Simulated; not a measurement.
# AlH3 (triplet): correlated methods under varied settings at distance Al1–H2 = 1.766 Å

Aim: run AlH3 (triplet) at one geometry under a spread of methods and options, and see what each costs and gives.

Method: the settings change from run to run; program: unnamed code, Gaussian basis.

16 further runs of the same task are left out: 12 that didn't finish, 4 set aside as unsound or not needed.

## 1. The system

The geometry derives from a PBE0/def2-TZVP stationary point (not a proven minimum). One bond is set to the value named and the two fragments are kept rigid.

4 atoms, charge 0, spin multiplicity 3.

Atoms are counted from 1 here; the program's logs count them from 0.

Bond lengths: Al1–H2 1.766 Å, Al1–H3 1.843 Å, Al1–H4 1.843 Å, H3–H4 0.841 Å. Angles: H2–Al1–H3 101.8°, H2–Al1–H4 101.8°, H3–Al1–H4 26.4°, Al1–H3–H4 76.8°, Al1–H4–H3 76.8°.

## 2. MRCISD+Q(relaxed)(4,8)/cc-pVDZ

in.yaml

```yaml
crystal:
  periodic: [false, false, false]
  atoms:
    - {symbol: Al, position_ang: [0.000000, 0.079807, -0.093178]}
    - {symbol: H, position_ang: [0.000000, -1.527606, -0.824601]}
    - {symbol: H, position_ang: [0.420650, -0.304379, 1.659446]}
    - {symbol: H, position_ang: [-0.420650, -0.304379, 1.659446]}
basis:
  gaussian: {orbitals: cc-pVDZ}
magnetization: {spin_polarized: false, initial_magnetization: 2}
hamiltonian: {pseudopotentials: {relativity: none}}
correlation: {method: fic_mrcisd_q_relaxed, electrons: outside_noble_gas, active_space: {window: {electrons: 4, orbitals: 8}}}
```

On the command line:

```sh
$ dft run in.yaml --threads 1 --pin off --events-out ev --progress --plain --max-ram 2393MiB
```

The log of the run, cut to the lines that bear on the results:

```text
Functional definition: HF
  name "HF"
  cite "Fock, Z. Phys. 61, 126 (1930) doi:10.1007/BF01340294"
  parent pbe
[...]
310 factors; integrals over basis functions are off by at most 1.1e-3 eV
[...]
mean field -6626.80713094 eV, -243.5306702509 hartree, gradient 5.4e-6 eV, S^2 2.000000; 0 other end points of the search recorded, 0 dependent functions left out
reference -6626.80713094 eV, -243.5306702509 hartree; 9, 7 occupied and 24, 26 virtual orbitals, 310 factors
state -6627.76492330 eV, -243.5658684708 hartree
contracted CI cycle   1: correlation 0.00000000 eV, 0.0000000000 hartree, residual 9.59e0 eV
contracted CI cycle   2: correlation -1.53187052 eV, -0.0562952034 hartree, residual 1.93e0 eV
contracted CI cycle   3: correlation -1.59840000 eV, -0.0587401164 hartree, residual 7.22e-1 eV
contracted CI cycle   4: correlation -1.60740293 eV, -0.0590709681 hartree, residual 2.73e-1 eV
contracted CI cycle   5: correlation -1.60875670 eV, -0.0591207183 hartree, residual 1.24e-1 eV
contracted CI cycle   6: correlation -1.60902447 eV, -0.0591305587 hartree, residual 4.70e-2 eV
contracted CI cycle   7: correlation -1.60907061 eV, -0.0591322542 hartree, residual 2.17e-2 eV
contracted CI cycle   8: correlation -1.60907878 eV, -0.0591325547 hartree, residual 9.07e-3 eV
contracted CI cycle   9: correlation -1.60908018 eV, -0.0591326059 hartree, residual 3.27e-3 eV
contracted CI cycle  10: correlation -1.60908039 eV, -0.0591326137 hartree, residual 1.30e-3 eV
contracted CI cycle  11: correlation -1.60908042 eV, -0.0591326149 hartree, residual 5.38e-4 eV
state -6627.76492330 eV, -243.5658684708 hartree; corrected -6629.43466820 eV, -243.6272304643 hartree
Total energy: -6629.43466820 eV, -243.6272304643 hartree
```

Run time: 3.1 s. Hardware: 1 thread of Arm Neoverse V1, shared host.

From the report: 390 determinants; active occupations 1.95, 1.00, 0.99, 0.03, 0.01, 0.01, 0.01, 0.01.

## 3. HF/def2-TZVP

in.yaml

```yaml
crystal:
  periodic: [false, false, false]
  atoms:
    - {symbol: Al, position_ang: [0.000000, 0.079807, -0.093178]}
    - {symbol: H, position_ang: [0.000000, -1.527606, -0.824601]}
    - {symbol: H, position_ang: [0.420650, -0.304379, 1.659446]}
    - {symbol: H, position_ang: [-0.420650, -0.304379, 1.659446]}
basis:
  gaussian: {orbitals: def2-TZVP}
magnetization: {spin_polarized: true, initial_magnetization: 2}
hamiltonian: {xc: hf}
output: {forces: true, orbitals: {seedname: orbitals}}
```

Launched as before.

The log of the run, cut to the lines that bear on the results:

```text
Functional definition: HF
  name "HF"
  cite "Fock, Z. Phys. 61, 126 (1930) doi:10.1007/BF01340294"
  parent pbe
[...]
449 factors; their error is unknown
[...]
mean field -6627.05077930 eV, -243.5396241628 hartree, gradient 2.6e-5 eV, S^2 2.006756; 0 other end points of the search recorded, 0 dependent functions left out
[...]
reference -6627.05077930 eV, -243.5396241628 hartree; 9, 7 occupied and 46, 48 virtual orbitals, 449 factors
Total energy: -6627.05077930 eV, -243.5396241628 hartree
Atom 0 at     0.000000     0.079807    -0.093178 Å, force     0.000000    -1.626553    -1.018151 eV/Å
Atom 1 at     0.000000    -1.527606    -0.824601 Å, force     0.000000     1.673413     0.747972 eV/Å
Atom 2 at     0.420650    -0.304379     1.659446 Å, force    -0.932597    -0.023430     0.135090 eV/Å
Atom 3 at    -0.420650    -0.304379     1.659446 Å, force     0.932597    -0.023430     0.135090 eV/Å
Dipole moment:    -0.000000     0.171121     0.265492 e Å
```

It took 0.27 s on 1 thread of Arm Neoverse V1, shared host.

From the report: ⟨S²⟩ of the determinant 2.007 (pure triplet: 2.00).

## 4. CASCI(4,5)/6-31G

Edit in.yaml of step 3 so:

```diff
@@ -8,5 +8,5 @@
 basis:
-  gaussian: {orbitals: def2-TZVP}
-magnetization: {spin_polarized: true, initial_magnetization: 2}
-hamiltonian: {xc: hf}
-output: {forces: true, orbitals: {seedname: orbitals}}
+  gaussian: {orbitals: 6-31G}
+magnetization: {spin_polarized: false, initial_magnetization: 2}
+correlation: {active_space: {window: {electrons: 4, orbitals: 5}, fixed_orbitals: true}}
+output: {forces: true}
```

The command is unchanged.

The log of the run, cut to the lines that bear on the results:

```text
Functional definition: HF
  name "HF"
  cite "Fock, Z. Phys. 61, 126 (1930) doi:10.1007/BF01340294"
  parent pbe
[...]
234 factors; integrals over basis functions are off by at most 9.3e-4 eV
[...]
mean field -6625.69624304 eV, -243.4898458734 hartree, gradient 9.9e-6 eV, S^2 2.000000; 0 other end points of the search recorded, 0 dependent functions left out
reference -6625.69624304 eV, -243.4898458734 hartree; 9, 7 occupied and 10, 12 virtual orbitals, 234 factors
state -6625.83546388 eV, -243.4949621449 hartree
[...]
Total energy: -6625.83546388 eV, -243.4949621449 hartree
Atom 0 at     0.000000     0.079807    -0.093178 Å, force     0.000000    -0.980799    -1.627076 eV/Å
Atom 1 at     0.000000    -1.527606    -0.824601 Å, force    -0.000000     1.222700     0.566675 eV/Å
Atom 2 at     0.420650    -0.304379     1.659446 Å, force    -1.385362    -0.120950     0.530200 eV/Å
Atom 3 at    -0.420650    -0.304379     1.659446 Å, force     1.385362    -0.120950     0.530200 eV/Å
Dipole moment:    -0.000000     0.210571     0.302907 e Å
```

Wall time 0.15 s (1 thread of Arm Neoverse V1, shared host).

From the report: 48 determinants; active occupations 1.99, 1.00, 1.00, 0.01, 0.00.

## 5. CCSD(T) on UHF/6-31++G**

Edit in.yaml of step 4 so:

```diff
@@ -8,5 +8,6 @@
 basis:
-  gaussian: {orbitals: 6-31G}
-magnetization: {spin_polarized: false, initial_magnetization: 2}
-correlation: {active_space: {window: {electrons: 4, orbitals: 5}, fixed_orbitals: true}}
+  gaussian: {orbitals: "6-31++G**"}
+magnetization: {spin_polarized: true, initial_magnetization: 2}
+correlation: {method: ccsd_t, electrons: valence}
+accuracy: high
 output: {forces: true}
```

The command is unchanged.

The log of the run, cut to the lines that bear on the results:

```text
Functional definition: HF
  name "HF"
  cite "Fock, Z. Phys. 61, 126 (1930) doi:10.1007/BF01340294"
  parent pbe
[...]
777 factors; integrals over basis functions are off by at most 3.9e-9 eV
[...]
mean field -6626.45092525 eV, -243.5175799331 hartree, gradient 3.6e-8 eV, S^2 2.004552; 1 other end points of the search recorded, 0 dependent functions left out
determinant -6626.45092525 eV, -243.5175799331 hartree, with singles and doubles -6628.81537508 eV, -243.6044718618 hartree
determinant -6623.45660955 eV, -243.4075408607 hartree, with singles and doubles -6625.82474011 eV, -243.4945680536 hartree
5 core orbitals not correlated: weight in the atoms' cores, before any rotation towards them, 1.000 or more for the frozen orbitals, at most 0.000 for the correlated occupied ones
reference -6626.45092525 eV, -243.5175799331 hartree; 4, 2 occupied and 32, 34 virtual orbitals, 777 factors
second order -1.79356987 eV of doubles, -0.00000000 eV of singles
cycle   1  -2.33621610 eV  change   -1.5e-1 eV  update   1.7e-2
[...]
cycle  21  -2.34956129 eV  change  -5.5e-11 eV  update  3.9e-10
perturbative correction -0.04335701 eV, -0.0015933407 hartree
[...]
Total energy: -6628.84384355 eV, -243.6055180587 hartree
Atom 0 at     0.000000     0.079807    -0.093178 Å, force    -0.000000    -1.440690    -0.816474 eV/Å
Atom 1 at     0.000000    -1.527606    -0.824601 Å, force     0.000000     1.479724     0.684287 eV/Å
Atom 2 at     0.420650    -0.304379     1.659446 Å, force    -0.649188    -0.019517     0.066094 eV/Å
Atom 3 at    -0.420650    -0.304379     1.659446 Å, force     0.649188    -0.019517     0.066094 eV/Å
Dipole moment:     0.000000     0.162000     0.231769 e Å
```

It took 3.5 s on 1 thread of Arm Neoverse V1, shared host.

From the report: ⟨S²⟩ of the determinant 2.005 (pure triplet: 2.00); correlation -2.3929 eV; T1 0.019; largest double amplitude 0.04.

## 6. NEVPT2(6,8)/cc-pVDZ

in.yaml

```yaml
crystal:
  periodic: [false, false, false]
  atoms:
    - {symbol: Al, position_ang: [0.000000, 0.079807, -0.093178]}
    - {symbol: H, position_ang: [0.000000, -1.527606, -0.824601]}
    - {symbol: H, position_ang: [0.420650, -0.304379, 1.659446]}
    - {symbol: H, position_ang: [-0.420650, -0.304379, 1.659446]}
basis:
  gaussian: {orbitals: cc-pVDZ, fitting: {mean_field: def2-universal-jkfit}}
magnetization: {spin_polarized: false, initial_magnetization: 2}
correlation: {method: sc_nevpt2, electrons: outside_noble_gas, active_space: {window: {electrons: 6, orbitals: 8}}}
```

The command is unchanged.

The log of the run:

```text
Functional definition: HF
  name "HF"
  cite "Fock, Z. Phys. 61, 126 (1930) doi:10.1007/BF01340294"
  parent pbe
  exchange = exact_x
  correlation = 0
182 factors; integrals over basis functions are off by at most 4.6e-1 eV
mean field evaluation 1: about -6625.8735 eV, gradient 8.2e0 eV
mean field evaluation 2: about -6626.6159 eV, gradient 2.5e0 eV
mean field evaluation 4: about -6626.8056 eV, gradient 2.8e-1 eV
mean field -6626.80787610 eV, -243.5306976351 hartree, gradient 2.7e-6 eV, S^2 2.000000; 0 other end points of the search recorded, 0 dependent functions left out
reference -6626.80787610 eV, -243.5306976351 hartree; 9, 7 occupied and 24, 26 virtual orbitals, 182 factors
state -6628.17359951 eV, -243.5808870445 hartree
state -6628.17359951 eV, -243.5808870445 hartree; corrected -6628.97086444 eV, -243.6101859905 hartree
state -6628.17188539 eV, -243.5808240520 hartree
state -6628.17188539 eV, -243.5808240520 hartree; corrected -6628.96885643 eV, -243.6101121974 hartree
state -6628.17359951 eV, -243.5808870445 hartree; corrected -6628.97086444 eV, -243.6101859905 hartree
Total energy: -6628.97086444 eV, -243.6101859905 hartree
```

Wall time 7.5 s (1 thread of Arm Neoverse V1, shared host).

From the report: 1,560 determinants; active occupations 1.97, 1.96, 1.00, 1.00, 0.03, 0.02, 0.01, 0.01.

## 7. The runs in one table


```csv
level,correlated,functions,energy (eV),from FCI (meV),time
"MRCISD+Q(relaxed)(4,8)/cc-pVDZ",outside noble gas,33,-6629.4347,,3.1 s
HF/def2-TZVP,,55,-6627.0508,,0.27 s
"CASCI(4,5)/6-31G",,19,-6625.8355,,0.15 s
CCSD(T) on UHF/6-31++G**,valence,41,-6628.8438,,3.5 s
"NEVPT2(6,8)/cc-pVDZ",outside noble gas,33,-6628.9709,447.3,7.5 s
```

## 8. Summary of results

| quantity | value |
| --- | --- |
| runs | 5 |
| quickest | CASCI(4,5)/6-31G, 0.15 s |
| slowest | NEVPT2(6,8)/cc-pVDZ, 7.5 s |

Total energies in different bases, with other cores or another treatment of relativity can't be set against each other. NEVPT2(6,8)/cc-pVDZ took 50 times as long as CASCI(4,5)/6-31G; the jobs differ in more than the method.
